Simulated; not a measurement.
# AlH (singlet): one geometry, many settings at distance Al1–H2 = 3.737 Å

Aim: run AlH (singlet) at one geometry under a spread of methods and options, and see what each costs and gives.

The runs use an electronic-structure code, Gaussian basis; the settings change from run to run.

17 further runs of the same task are left out: 10 that didn't finish, 7 set aside as unsound or not needed.

## (1) The system

The geometry derives from a PBE0/def2-TZVP stationary point (not a proven minimum). One bond is set to the value named and the two fragments are kept rigid.

2 atoms, charge 0, spin multiplicity 1.

Atoms are counted from 1 here; the program's logs count them from 0.

No contacts short enough for the rule that draws bonds.

Geometry (Å):

```xyz
2

Al    0.0000    0.0000    0.0000
H     0.0000    0.0000    3.7370
```

## (2) MP2 on UHF/cc-pVDZ

Input file in.yaml:

```yaml
crystal:
  periodic: [false, false, false]
  atoms:
    - {symbol: Al, position_ang: [0.000000, 0.000000, 0.000000]}
    - {symbol: H, position_ang: [0.000000, 0.000000, 3.737000]}
basis:
  gaussian: {orbitals: cc-pVDZ}
magnetization: {spin_polarized: true, initial_magnetization: 0}
correlation: {method: mp2, electrons: valence}
output: {forces: true}
```

Launch:

```console
> dft run in.yaml --threads 1 --pin off --events-out ev --progress --plain --max-ram 2393MiB
```

The log of the run:

```text
Functional definition: HF
  name "HF"
  cite "Fock, Z. Phys. 61, 126 (1930) doi:10.1007/BF01340294"
  parent pbe
  exchange = exact_x
  correlation = 0
226 factors; integrals over basis functions are off by at most 4.1e-4 eV
mean field evaluation 1: about -6592.1254 eV, gradient 7.4e0 eV
mean field evaluation 2: about -6592.1258 eV, gradient 7.4e0 eV
mean field evaluation 4: about -6593.6976 eV, gradient 6.1e-1 eV
mean field evaluation 8: about -6593.7068 eV, gradient 6.5e-4 eV
mean field evaluation 16: about -6595.3476 eV, gradient 4.1e-2 eV
mean field evaluation 32: about -6595.3487 eV, gradient 1.0e-2 eV
mean field evaluation 64: about -6595.2953 eV, gradient 3.3e-1 eV
mean field evaluation 96: about -6595.2933 eV, gradient 1.1e-2 eV
mean field evaluation 128: about -6593.7068 eV, gradient 6.0e-6 eV
mean field -6595.34767087 eV, -242.3745564174 hartree, gradient 1.2e-6 eV, S^2 0.964145; 15 other end points of the search recorded, 0 dependent functions left out
5 core orbitals not correlated: weight in the atoms' cores, before any rotation towards them, 1.000 or more for the frozen orbitals, at most 0.000 for the correlated occupied ones
reference -6595.34767087 eV, -242.3745564174 hartree; 2, 2 occupied and 16, 16 virtual orbitals, 226 factors
second order -0.85186220 eV of doubles, -0.00000000 eV of singles
the calculation of the forces begins
Total energy: -6596.19953308 eV, -242.4058617760 hartree
Atom 0 at     0.000000     0.000000     0.000000 Å, force    -0.000000     0.000000     0.151113 eV/Å
Atom 1 at     0.000000     0.000000     3.737000 Å, force     0.000000    -0.000000    -0.151113 eV/Å
Dipole moment:    -0.000000     0.000000    -0.116181 e Å
```

It took 0.3 s on 1 thread of Arm Neoverse V2, shared host.

From the report: ⟨S²⟩ of the determinant 0.964 (pure singlet: 0.00). The determinant is far from a pure spin state, so its energy mixes those of several spin states (harmless only where they are near-degenerate, as at dissociation).

## (3) BCCD(T) on RHF/aug-cc-pVDZ

Input file in.yaml:

```yaml
crystal:
  periodic: [false, false, false]
  atoms:
    - {symbol: Al, position_ang: [0.000000, 0.000000, 0.000000]}
    - {symbol: H, position_ang: [0.000000, 0.000000, 3.737000]}
basis:
  gaussian: {orbitals: aug-cc-pVDZ}
magnetization: {spin_polarized: false}
hamiltonian: {pseudopotentials: {relativity: scalar}}
correlation: {method: bccd_t, electrons: outside_noble_gas}
scf: {omitted_lower_state_checks: [cluster_reference]}
```

Launched as before.

The log of the run, cut to the lines that bear on the results:

```text
Functional definition: HF
  name "HF"
  cite "Fock, Z. Phys. 61, 126 (1930) doi:10.1007/BF01340294"
  parent pbe
[...]
356 factors; integrals over basis functions are off by at most 4.6e-4 eV
[...]
mean field -6604.70353642 eV, -242.7183781345 hartree, gradient 8.4e-7 eV, S^2 0.000000; 0 other end points of the search recorded, 0 dependent functions left out; unrestricted orbitals would lower it
5 core orbitals not correlated: weight in the atoms' cores, before any rotation towards them, 1.000 or more for the frozen orbitals, at most 0.000 for the correlated occupied ones
reference -6604.70353642 eV, -242.7183781345 hartree; 2, 2 occupied and 29, 29 virtual orbitals, 356 factors
second order -1.69589081 eV of doubles, -0.00000000 eV of singles
cycle   1  -2.19634084 eV  change   -5.0e-1 eV  update   1.4e-1
[...]
cycle  15  -2.79402929 eV  change   -1.1e-6 eV  update   1.6e-6
perturbative correction -0.16615989 eV, -0.0061062634 hartree
Total energy: -6607.66372559 eV, -242.8271630802 hartree
Relativity: scalar
Checks for a lower state left out: cluster_reference
```

Wall time 0.33 s (1 thread of Arm Neoverse V2, shared host).

From the report: correlation -2.9602 eV; largest double amplitude 0.40.

## (4) NEVPT4(SD)(2,8)/6-31++G**

Input file in.yaml:

```yaml
crystal:
  periodic: [false, false, false]
  atoms:
    - {symbol: Al, position_ang: [0.000000, 0.000000, 0.000000]}
    - {symbol: H, position_ang: [0.000000, 0.000000, 3.737000]}
basis:
  gaussian: {orbitals: "6-31++G**"}
correlation: {method: fic_nevpt4_sd, electrons: outside_noble_gas, active_space: {window: {electrons: 2, orbitals: 8}}}
```

The command is unchanged.

The log of the run:

```text
Functional definition: HF
  name "HF"
  cite "Fock, Z. Phys. 61, 126 (1930) doi:10.1007/BF01340294"
  parent pbe
  exchange = exact_x
  correlation = 0
236 factors; integrals over basis functions are off by at most 5.5e-4 eV
mean field evaluation 1: about -6592.1926 eV, gradient 9.9e0 eV
mean field evaluation 2: about -6592.1930 eV, gradient 9.9e0 eV
mean field evaluation 4: about -6593.4859 eV, gradient 6.0e-1 eV
mean field evaluation 8: about -6593.4892 eV, gradient 3.5e-4 eV
mean field -6593.48922227 eV, -242.3062596909 hartree, gradient 2.6e-6 eV, S^2 0.000000; 0 other end points of the search recorded, 0 dependent functions left out; unrestricted orbitals would lower it
reference -6593.48922227 eV, -242.3062596909 hartree; 7, 7 occupied and 22, 22 virtual orbitals, 236 factors
state -6595.05017812 eV, -242.3636237602 hartree
state -6595.05017812 eV, -242.3636237602 hartree; corrected -6596.19444730 eV, -242.4056748770 hartree
WARN: 4 active orbitals are nearly empty or full. The corrections depend on them more than the energy does, and are more stable in an active space without them
Total energy: -6596.19444730 eV, -242.4056748770 hartree
```

Run time: 3.6 s. Hardware: 1 thread of Arm Neoverse V2, shared host.

From the report: 34 determinants; active occupations 1.54, 0.46, 0.00, 0.00, 0.00, 0.00, 0.00, 0.00. The report marks this result as in doubt.

## (5) BCCD(T) on RHF/def2-SVP

Input file in.yaml:

```yaml
crystal:
  periodic: [false, false, false]
  atoms:
    - {symbol: Al, position_ang: [0.000000, 0.000000, 0.000000]}
    - {symbol: H, position_ang: [0.000000, 0.000000, 3.737000]}
basis:
  gaussian: {orbitals: def2-SVP}
magnetization: {spin_polarized: false}
correlation: {method: bccd_t, electrons: outside_noble_gas}
output: {forces: true}
```

Same command.

The log of the run, cut to the lines that bear on the results:

```text
Functional definition: HF
  name "HF"
  cite "Fock, Z. Phys. 61, 126 (1930) doi:10.1007/BF01340294"
  parent pbe
[...]
212 factors; integrals over basis functions are off by at most 8.8e-5 eV
[...]
mean field -6591.41244643 eV, -242.2299395866 hartree, gradient 7.6e-6 eV, S^2 0.000000; 0 other end points of the search recorded, 0 dependent functions left out; unrestricted orbitals would lower it
unrestricted determinant -6593.05921027 eV, -242.2904570412 hartree, S^2 0.9586
5 core orbitals not correlated: weight in the atoms' cores, before any rotation towards them, 1.000 or more for the frozen orbitals, at most 0.000 for the correlated occupied ones
reference -6591.41244643 eV, -242.2299395866 hartree; 2, 2 occupied and 16, 16 virtual orbitals, 212 factors
second order -1.64672183 eV of doubles, -0.00000000 eV of singles
cycle   1  -2.05006549 eV  change   -5.4e-1 eV  update   1.4e-1
[...]
cycle  14  -2.85152082 eV  change    9.5e-7 eV  update   9.7e-7
perturbative correction -0.15888456 eV, -0.0058388998 hartree
WARN: these amplitudes may be one of several solutions (largest doubles amplitude 0.54, level shift 1.02 eV)
[...]
Total energy: -6594.42285181 eV, -242.3405699438 hartree
Atom 0 at     0.000000     0.000000     0.000000 Å, force     0.000000     0.000000     0.405644 eV/Å
Atom 1 at     0.000000     0.000000     3.737000 Å, force     0.000000     0.000000    -0.405644 eV/Å
Dipole moment:    -0.000000    -0.000000    -0.269401 e Å
```

Run time: 0.27 s. Hardware: 1 thread of Arm Neoverse V2, shared host.

From the report: correlation -3.0104 eV; largest double amplitude 0.54. The report flags that the cluster equations may have other roots.

## (6) NEVPT4(SD)(2,7)/cc-pVDZ

Input file in.yaml:

```yaml
crystal:
  periodic: [false, false, false]
  atoms:
    - {symbol: Al, position_ang: [0.000000, 0.000000, 0.000000]}
    - {symbol: H, position_ang: [0.000000, 0.000000, 3.737000]}
basis:
  gaussian: {orbitals: cc-pVDZ}
hamiltonian: {pseudopotentials: {relativity: scalar}}
correlation: {method: fic_nevpt4_sd, electrons: outside_noble_gas, active_space: {window: {electrons: 2, orbitals: 7}, states: [{multiplicity: 1, weights: [1, 0.5, 0.5]}], root: 2}}
```

Same command.

The log of the run, cut to the lines that bear on the results:

```text
Functional definition: HF
  name "HF"
  cite "Fock, Z. Phys. 61, 126 (1930) doi:10.1007/BF01340294"
  parent pbe
[...]
379 factors; integrals over basis functions are off by at most 1.5e-7 eV
[...]
mean field -6604.46213579 eV, -242.7095068252 hartree, gradient 1.9e-6 eV, S^2 0.000000; 0 other end points of the search recorded, 0 dependent functions left out; unrestricted orbitals would lower it
reference -6604.46213579 eV, -242.7095068252 hartree; 7, 7 occupied and 16, 16 virtual orbitals, 379 factors
state -6606.19762274 eV, -242.7732847942 hartree
state -6605.94359259 eV, -242.7639493585 hartree
state -6605.94359259 eV, -242.7639493585 hartree
state -6606.19762274 eV, -242.7732847942 hartree; corrected -6607.49953255 eV, -242.8211290973 hartree
state -6605.94359259 eV, -242.7639493585 hartree; corrected -6607.28859680 eV, -242.8133773514 hartree
state -6605.94359259 eV, -242.7639493585 hartree; corrected -6607.28859680 eV, -242.8133773514 hartree
WARN: 2 active orbitals are nearly empty or full. The corrections depend on them more than the energy does, and are more stable in an active space without them
Total energy: -6607.28859680 eV, -242.8133773514 hartree
Relativity: scalar
```

Run time: 1.4 s. Hardware: 1 thread of Arm Neoverse V2, shared host.

From the report: 17 determinants; active occupations (of the averaged states) 1.15, 0.35, 0.25, 0.25, 0.00, 0.00, 0.00. The report marks this result as in doubt.

## (7) CCSDT(Q) on RHF/def2-SVPD

Input file in.yaml:

```yaml
crystal:
  periodic: [false, false, false]
  atoms:
    - {symbol: Al, position_ang: [0.000000, 0.000000, 0.000000]}
    - {symbol: H, position_ang: [0.000000, 0.000000, 3.737000]}
basis:
  gaussian: {orbitals: def2-SVPD, fitting: {mean_field: def2-universal-jkfit}}
magnetization: {spin_polarized: false}
correlation: {method: ccsdt_q, electrons: outside_noble_gas}
output: {forces: true}
```

Launched as before.

The log of the run, cut to the lines that bear on the results:

```text
Functional definition: HF
  name "HF"
  cite "Fock, Z. Phys. 61, 126 (1930) doi:10.1007/BF01340294"
  parent pbe
[...]
146 factors; integrals over basis functions are off by at most 6.4e-1 eV
[...]
mean field -6591.51185286 eV, -242.2335927055 hartree, gradient 3.0e-6 eV, S^2 0.000000; 0 other end points of the search recorded, 0 dependent functions left out; unrestricted orbitals would lower it
[...]
unrestricted determinant -6593.09906668 eV, -242.2919217375 hartree, S^2 0.9678
5 core orbitals not correlated: weight in the atoms' cores, before any rotation towards them, 1.000 or more for the frozen orbitals, at most 0.000 for the correlated occupied ones
reference -6591.51185286 eV, -242.2335927055 hartree; 2, 2 occupied and 25, 25 virtual orbitals, 146 factors
second order -1.74527979 eV of doubles, -0.00000000 eV of singles
cycle   1  -2.20404079 eV  change   -4.6e-1 eV  update   1.6e-1
[...]
cycle  21  -3.10182589 eV  change   -2.9e-8 eV  update   8.8e-8
perturbative correction -0.00867684 eV, -0.0003188681 hartree
WARN: these amplitudes may be one of several solutions (largest doubles amplitude 0.53, level shift 0.00 eV)
[...]
Total energy: -6594.62235560 eV, -242.3479015728 hartree
Atom 0 at     0.000000     0.000000     0.000000 Å, force    -0.000000     0.000000     0.505453 eV/Å
Atom 1 at     0.000000     0.000000     3.737000 Å, force     0.000000    -0.000000    -0.505453 eV/Å
Dipole moment:     0.000000    -0.000000    -0.427159 e Å
```

Run time: 1.5 s. Hardware: 1 thread of Arm Neoverse V2, shared host.

From the report: correlation -3.1105 eV; T1 0.157; largest double amplitude 0.53. The report flags that the cluster equations may have other roots.

## (8) CCSD on RHF/6-31G*

Input file in.yaml:

```yaml
crystal:
  periodic: [false, false, false]
  atoms:
    - {symbol: Al, position_ang: [0.000000, 0.000000, 0.000000]}
    - {symbol: H, position_ang: [0.000000, 0.000000, 3.737000]}
basis:
  gaussian: {orbitals: "6-31G*"}
magnetization: {spin_polarized: false}
correlation: {method: ccsd, electrons: outside_noble_gas}
scf: {lower_state_search: light}
```

Same command.

The log of the run, cut to the lines that bear on the results:

```text
Functional definition: HF
  name "HF"
  cite "Fock, Z. Phys. 61, 126 (1930) doi:10.1007/BF01340294"
  parent pbe
[...]
198 factors; integrals over basis functions are off by at most 2.7e-4 eV
[...]
mean field -6593.07535641 eV, -242.2910504010 hartree, gradient 4.1e-6 eV, S^2 0.000000; 0 other end points of the search recorded, 0 dependent functions left out; unrestricted orbitals would lower it
[...]
unrestricted determinant -6594.86849824 eV, -242.3569471481 hartree, S^2 0.9581
5 core orbitals not correlated: weight in the atoms' cores, before any rotation towards them, 1.000 or more for the frozen orbitals, at most 0.000 for the correlated occupied ones
reference -6593.07535641 eV, -242.2910504010 hartree; 2, 2 occupied and 14, 14 virtual orbitals, 198 factors
second order -1.62285237 eV of doubles, -0.00000000 eV of singles
cycle   1  -1.92151733 eV  change   -5.5e-1 eV  update   1.5e-1
[...]
cycle  18  -2.98776684 eV  change    2.1e-6 eV  update   4.8e-7
WARN: these amplitudes may be one of several solutions (largest doubles amplitude 0.62, level shift 1.95 eV)
Total energy: -6596.06312325 eV, -242.4008488074 hartree
```

Run time: 0.21 s. Hardware: 1 thread of Arm Neoverse V2, shared host.

From the report: correlation -2.9878 eV; T1 0.145; largest double amplitude 0.62. The report flags that the cluster equations may have other roots.

## (9) HF/cc-pVTZ-DK

Input file in.yaml:

```yaml
crystal:
  periodic: [false, false, false]
  atoms:
    - {symbol: Al, position_ang: [0.000000, 0.000000, 0.000000]}
    - {symbol: H, position_ang: [0.000000, 0.000000, 3.737000]}
basis:
  gaussian: {orbitals: cc-pVTZ-DK, point_charges: [{charge: 0.50, position_ang: [4.061, -0.674, 0.850]}]}
magnetization: {spin_polarized: true, initial_magnetization: 0}
hamiltonian: {xc: hf}
output: {orbitals: {seedname: orbitals}}
```

Launched as before.

The log of the run, cut to the lines that bear on the results:

```text
Functional definition: HF
  name "HF"
  cite "Fock, Z. Phys. 61, 126 (1930) doi:10.1007/BF01340294"
  parent pbe
[...]
409 factors; their error is unknown
[...]
mean field -6607.51909124 eV, -242.8218478659 hartree, gradient 6.3e-6 eV, S^2 1.017705; 4 other end points of the search recorded, 0 dependent functions left out
reference -6607.51909124 eV, -242.8218478659 hartree; 7, 7 occupied and 41, 41 virtual orbitals, 409 factors
Total energy: -6607.51909124 eV, -242.8218478659 hartree
Relativity: scalar
```

Wall time 0.66 s (1 thread of Arm Neoverse V2, shared host).

From the report: ⟨S²⟩ of the determinant 1.018 (pure singlet: 0.00). The determinant is far from a pure spin state, so its energy mixes those of several spin states (harmless only where they are near-degenerate, as at dissociation).

## (10) NEVPT2(2,5)/def2-TZVP

Input file in.yaml:

```yaml
crystal:
  periodic: [false, false, false]
  atoms:
    - {symbol: Al, position_ang: [0.000000, 0.000000, 0.000000]}
    - {symbol: H, position_ang: [0.000000, 0.000000, 3.737000]}
basis:
  gaussian: {orbitals: def2-TZVP}
hamiltonian: {pseudopotentials: {relativity: scalar}}
correlation: {method: sc_nevpt2, electrons: outside_noble_gas, active_space: {window: {electrons: 2, orbitals: 5}}}
output: {forces: true}
```

Same command.

The log of the run, cut to the lines that bear on the results:

```text
Functional definition: HF
  name "HF"
  cite "Fock, Z. Phys. 61, 126 (1930) doi:10.1007/BF01340294"
  parent pbe
[...]
274 factors; integrals over basis functions are off by at most 9.8e-4 eV
[...]
mean field -6604.64646784 eV, -242.7162809029 hartree, gradient 3.1e-6 eV, S^2 0.000000; 0 other end points of the search recorded, 0 dependent functions left out; unrestricted orbitals would lower it
reference -6604.64646784 eV, -242.7162809029 hartree; 7, 7 occupied and 36, 36 virtual orbitals, 274 factors
state -6606.26516018 eV, -242.7757667494 hartree
state -6606.26516018 eV, -242.7757667494 hartree; corrected -6607.23339779 eV, -242.8113488253 hartree
[...]
Total energy: -6607.23339779 eV, -242.8113488253 hartree
Relativity: scalar
Atom 0 at     0.000000     0.000000     0.000000 Å, force     0.000000    -0.000000     0.492243 eV/Å
Atom 1 at     0.000000     0.000000     3.737000 Å, force    -0.000000     0.000000    -0.492243 eV/Å
Dipole moment:    -0.000000     0.000000    -0.484237 e Å
```

Wall time 0.84 s (1 thread of Arm Neoverse V2, shared host).

From the report: 11 determinants; active occupations 1.54, 0.46, 0.00, 0.00, 0.00.

## (11) All runs side by side

 † marks a result that the program doubts.

| level | correlated | functions | energy (eV) | time |
| --- | --- | --- | --- | --- |
| MP2 on UHF/cc-pVDZ | valence | 23 | -6596.1995 | 0.3 s |
| BCCD(T) on RHF/aug-cc-pVDZ (relativity set) | outside noble gas | 36 | -6607.6637 | 0.33 s |
| NEVPT4(SD)(2,8)/6-31++G** † | outside noble gas | 29 | -6596.1944 | 3.6 s |
| BCCD(T) on RHF/def2-SVP † | outside noble gas | 23 | -6594.4229 | 0.27 s |
| NEVPT4(SD)(2,7)/cc-pVDZ (excited root 2 of an average, relativity set) † | outside noble gas | 23 | -6607.2886 | 1.4 s |
| CCSDT(Q) on RHF/def2-SVPD † | outside noble gas | 32 | -6594.6224 | 1.5 s |
| CCSD on RHF/6-31G* † | outside noble gas | 21 | -6596.0631 | 0.21 s |
| HF/cc-pVTZ-DK (beside a point charge) |  | 48 | -6607.5191 | 0.66 s |
| NEVPT2(2,5)/def2-TZVP (relativity set) | outside noble gas | 43 | -6607.2334 | 0.84 s |

## (12) Summary of results

```
quantity                               value
    runs                                   9
quickest        CCSD on RHF/6-31G* †, 0.21 s
 slowest  NEVPT4(SD)(2,8)/6-31++G** †, 3.6 s
```

**Reading.** Total energies in different bases, with other cores or another treatment of relativity can't be set against each other. NEVPT4(SD)(2,8)/6-31++G** † took 17 times as long as CCSD on RHF/6-31G* †; the jobs differ in more than the method.
